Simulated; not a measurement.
# H₂O+ (doublet): one geometry, many settings at distance O1–H2 = 0.891 Å

Aim: run H₂O+ (doublet) at one geometry under a spread of methods and options, and see what each costs and gives.

Computed with an electronic-structure code, Gaussian basis. Level: the settings change from run to run.

20 further runs of the same task are left out: 16 that didn't finish, 4 set aside as unsound or not needed.

## Step 1: The system

The geometry derives from a PBE0/def2-TZVP stationary point (not a proven minimum). One bond is set to the value named and the two fragments are kept rigid.

3 atoms, charge 1, spin multiplicity 2.

Atoms are counted from 1 here; the program's logs count them from 0.

Bond lengths: O1–H2 0.891 Å, O1–H3 1.004 Å. Angles: H2–O1–H3 109.8°.

## Step 2: CCSD/x2c-TZVPPall

Input file in.yaml:

```yaml
crystal:
  periodic: [false, false, false]
  atoms:
    - {symbol: O, position_ang: [0.000000, -0.060977, -0.005163]}
    - {symbol: H, position_ang: [0.000000, 0.451510, -0.734024]}
    - {symbol: H, position_ang: [0.000000, 0.516394, 0.815977]}
basis:
  gaussian: {orbitals: x2c-TZVPPall}
total_charge: 1
magnetization: {spin_polarized: true, initial_magnetization: 1}
hamiltonian: {xc: {name: PBE0}}
correlation: {method: ccsd, electrons: all}
output: {forces: true}
```

Launch:

```console
$ dft run in.yaml --threads 1 --pin off --events-out ev --progress --plain --max-ram 2393MiB
```

The log of the run, shortened:

```text
Functional definition: PBE0
  name "PBE0"
  cite "Adamo & Barone, J. Chem. Phys. 110, 6158 (1999) doi:10.1063/1.478522"
  cite "Perdew, Burke & Ernzerhof, Phys. Rev. Lett. 77, 3865 (1996) doi:10.1103/PhysRevLett.77.3865"
  parent pbe
[...]
359 factors; integrals over basis functions are off by at most 1.4e-3 eV
[...]
mean field -2067.11029058 eV, -75.9649020412 hartree, gradient 2.4e-6 eV, S^2 0.752849; 0 other end points of the search recorded, 0 dependent functions left out
reference -2059.94255735 eV, -75.7014927033 hartree; 5, 4 occupied and 54, 55 virtual orbitals, 359 factors
second order -5.89224460 eV of doubles, -0.08812697 eV of singles
cycle   1  -6.21924610 eV  change   -2.4e-1 eV  update   2.8e-2
[...]
cycle  11  -6.33278990 eV  change    4.8e-7 eV  update   5.0e-7
[...]
Total energy: -2066.27534725 eV, -75.9342184396 hartree
Relativity: scalar
Atom 0 at     0.000000    -0.060977    -0.005163 Å, force     0.000000    -3.446845     5.462877 eV/Å
Atom 1 at     0.000000     0.451510    -0.734024 Å, force    -0.000000     3.639125    -5.298717 eV/Å
Atom 2 at     0.000000     0.516394     0.815977 Å, force     0.000000    -0.192280    -0.164159 eV/Å
Dipole moment:     0.000000     0.422721     0.044997 e Å
```

It took 2.4 s on 1 thread of AMD EPYC 9B45, shared host.

From the report: ⟨S²⟩ of the determinant 0.753 (pure doublet: 0.75); correlation -6.3328 eV; T1 0.004; largest double amplitude 0.02. The orbitals are Kohn-Sham ones, so correlation energy and T1 don't compare with those on Hartree-Fock orbitals.

## Step 3: BCCD on ROHF/cc-pVDZ

Input file in.yaml:

```yaml
crystal:
  periodic: [false, false, false]
  atoms:
    - {symbol: O, position_ang: [0.000000, -0.060977, -0.005163]}
    - {symbol: H, position_ang: [0.000000, 0.451510, -0.734024]}
    - {symbol: H, position_ang: [0.000000, 0.516394, 0.815977]}
basis:
  gaussian: {orbitals: cc-pVDZ}
total_charge: 1
magnetization: {spin_polarized: false, initial_magnetization: 1}
hamiltonian: {pseudopotentials: {relativity: scalar}}
correlation: {method: bccd, electrons: all}
scf: {lower_state_search: off}
```

Same command.

The log of the run, shortened:

```text
Functional definition: HF
  name "HF"
  cite "Fock, Z. Phys. 61, 126 (1930) doi:10.1007/BF01340294"
  parent pbe
[...]
216 factors; integrals over basis functions are off by at most 1.5e-3 eV
[...]
mean field -2059.04736753 eV, -75.6685950844 hartree, gradient 1.8e-6 eV, S^2 0.750000; 0 other end points of the search recorded, 0 dependent functions left out
reference -2059.04736753 eV, -75.6685950844 hartree; 5, 4 occupied and 19, 20 virtual orbitals, 216 factors
second order -4.17893892 eV of doubles, -0.08345655 eV of singles
cycle   1  -4.59900539 eV  change   -3.4e-1 eV  update   3.0e-2
[...]
cycle   9  -4.70428041 eV  change   -1.9e-6 eV  update   5.0e-6
Total energy: -2063.75164795 eV, -75.8414742009 hartree
Relativity: scalar
Checks for a lower state left out: stability, starts, cluster_reference, orbital_swaps, neighbouring_geometries, increment
```

Run time: 0.24 s. Hardware: 1 thread of AMD EPYC 9B45, shared host.

From the report: correlation -4.7043 eV; largest double amplitude 0.03.

## Step 4: CCSDT(Q)/6-31++G**

Input file in.yaml:

```yaml
crystal:
  periodic: [false, false, false]
  atoms:
    - {symbol: O, position_ang: [0.000000, -0.060977, -0.005163]}
    - {symbol: H, position_ang: [0.000000, 0.451510, -0.734024]}
    - {symbol: H, position_ang: [0.000000, 0.516394, 0.815977]}
basis:
  gaussian: {orbitals: "6-31++G**"}
total_charge: 1
magnetization: {spin_polarized: false, initial_magnetization: 1}
hamiltonian: {xc: {name: PBE}}
correlation: {method: ccsdt_q, electrons: outside_noble_gas}
scf: {lower_state_search: off}
```

Same command.

The log of the run, shortened:

```text
Functional definition: PBE
  name "PBE"
  cite "Perdew, Burke & Ernzerhof, Phys. Rev. Lett. 77, 3865 (1996) doi:10.1103/PhysRevLett.77.3865"
  parent pbe
[...]
480 factors; integrals over basis functions are off by at most 2.0e-7 eV
[...]
mean field -2064.50367623 eV, -75.8691107305 hartree, gradient 5.8e-7 eV, S^2 0.750000; 0 other end points of the search recorded, 0 dependent functions left out
1 core orbitals not correlated: weight in the atoms' cores, before any rotation towards them, 1.000 or more for the frozen orbitals, at most 0.000 for the correlated occupied ones
reference -2057.44799510 eV, -75.6098192315 hartree; 4, 3 occupied and 26, 27 virtual orbitals, 480 factors
second order -4.03608290 eV of doubles, -0.16829115 eV of singles
cycle   1  -4.48037078 eV  change   -2.8e-1 eV  update   3.6e-2
[...]
cycle  13  -4.65887135 eV  change    4.0e-7 eV  update   6.1e-7
perturbative correction -0.00479669 eV, -0.0001762750 hartree
Total energy: -2062.11166314 eV, -75.7812058707 hartree
Checks for a lower state left out: stability, starts, cluster_reference, orbital_swaps, neighbouring_geometries, increment
```

Wall time 3.4 s (1 thread of AMD EPYC 9B45, shared host).

From the report: correlation -4.6637 eV; T1 0.014; largest double amplitude 0.02. The orbitals are Kohn-Sham ones, so correlation energy and T1 don't compare with those on Hartree-Fock orbitals.

## Step 5: CISD/cc-pVTZ

Input file in.yaml:

```yaml
crystal:
  periodic: [false, false, false]
  atoms:
    - {symbol: O, position_ang: [0.000000, -0.060977, -0.005163]}
    - {symbol: H, position_ang: [0.000000, 0.451510, -0.734024]}
    - {symbol: H, position_ang: [0.000000, 0.516394, 0.815977]}
basis:
  gaussian: {orbitals: cc-pVTZ}
total_charge: 1
magnetization: {spin_polarized: false, initial_magnetization: 1}
correlation: {active_space: {ras: {orbitals: [3, 1, 53], electrons: 7, max_holes: 2, max_particles: 2}, fixed_orbitals: true}}
```

The command is unchanged.

The log of the run:

```text
Functional definition: HF
  name "HF"
  cite "Fock, Z. Phys. 61, 126 (1930) doi:10.1007/BF01340294"
  parent pbe
  exchange = exact_x
  correlation = 0
339 factors; integrals over basis functions are off by at most 7.7e-4 eV
mean field evaluation 1: about -2056.2779 eV, gradient 3.7e1 eV
mean field evaluation 2: about -2056.2776 eV, gradient 3.7e1 eV
mean field evaluation 4: about -2058.3755 eV, gradient 1.6e0 eV
mean field evaluation 8: about -2058.3830 eV, gradient 1.9e-4 eV
mean field -2058.38298525 eV, -75.6441794857 hartree, gradient 1.2e-6 eV, S^2 0.750000; 0 other end points of the search recorded, 0 dependent functions left out
reference -2058.38298525 eV, -75.6441794857 hartree; 5, 4 occupied and 53, 54 virtual orbitals, 339 factors
state -2064.11127168 eV, -75.8546901292 hartree
Total energy: -2064.11127168 eV, -75.8546901292 hartree
```

It took 0.93 s on 1 thread of AMD EPYC 9B45, shared host.

From the report: 36,564 determinants.

## Step 6: CCSDT(Q) on ROHF/def2-mTZVP

Input file in.yaml:

```yaml
crystal:
  periodic: [false, false, false]
  atoms:
    - {symbol: O, position_ang: [0.000000, -0.060977, -0.005163]}
    - {symbol: H, position_ang: [0.000000, 0.451510, -0.734024]}
    - {symbol: H, position_ang: [0.000000, 0.516394, 0.815977]}
basis:
  gaussian: {orbitals: def2-mTZVP}
total_charge: 1
magnetization: {spin_polarized: false, initial_magnetization: 1}
hamiltonian: {pseudopotentials: {relativity: none}}
correlation: {method: ccsdt_q, electrons: valence}
```

Same command.

The log of the run, shortened:

```text
Functional definition: HF
  name "HF"
  cite "Fock, Z. Phys. 61, 126 (1930) doi:10.1007/BF01340294"
  parent pbe
[...]
452 factors; integrals over basis functions are off by at most 2.2e-7 eV
[...]
mean field -2058.22983279 eV, -75.6385512366 hartree, gradient 6.9e-7 eV, S^2 0.750000; 1 other end points of the search recorded, 0 dependent functions left out
determinant -2058.22983279 eV, -75.6385512366 hartree, with singles and doubles -2062.87612150 eV, -75.8092991974 hartree
determinant -2056.18452492 eV, -75.5633875589 hartree, with singles and doubles -2060.81344839 eV, -75.7334973589 hartree
1 core orbitals not correlated: weight in the atoms' cores, before any rotation towards them, 1.000 or more for the frozen orbitals, at most 0.000 for the correlated occupied ones
reference -2058.22983279 eV, -75.6385512366 hartree; 4, 3 occupied and 25, 26 virtual orbitals, 452 factors
second order -4.15519579 eV of doubles, -0.08403935 eV of singles
cycle   1  -4.53797265 eV  change   -3.0e-1 eV  update   3.7e-2
[...]
cycle  14  -4.73674401 eV  change    3.8e-7 eV  update   2.9e-7
perturbative correction -0.00427698 eV, -0.0001571762 hartree
Total energy: -2062.97085378 eV, -75.8127805446 hartree
```

Run time: 3.4 s. Hardware: 1 thread of AMD EPYC 9B45, shared host.

From the report: correlation -4.7410 eV; T1 0.013; largest double amplitude 0.02.

## Step 7: All runs side by side

| level | correlated | functions | energy (eV) | time |
| --- | --- | --- | --- | --- |
| CCSD/x2c-TZVPPall (on PBE0 orbitals) | all | 59 | -2066.2753 | 2.4 s |
| BCCD on ROHF/cc-pVDZ (relativity set) | all | 24 | -2063.7516 | 0.24 s |
| CCSDT(Q)/6-31++G** (on PBE orbitals) | outside noble gas | 31 | -2062.1117 | 3.4 s |
| CISD/cc-pVTZ | outside noble gas | 58 | -2064.1113 | 0.93 s |
| CCSDT(Q) on ROHF/def2-mTZVP | valence | 30 | -2062.9709 | 3.4 s |

## Step 8: Results

| quantity | value |
| --- | --- |
| runs | 5 |
| quickest | BCCD on ROHF/cc-pVDZ (relativity set), 0.24 s |
| slowest | CCSDT(Q)/6-31++G** (on PBE orbitals), 3.4 s |

**Reading.** Total energies in different bases, with other cores or another treatment of relativity can't be set against each other. CCSDT(Q)/6-31++G** (on PBE orbitals) took 14 times as long as BCCD on ROHF/cc-pVDZ (relativity set); the jobs differ in more than the method.
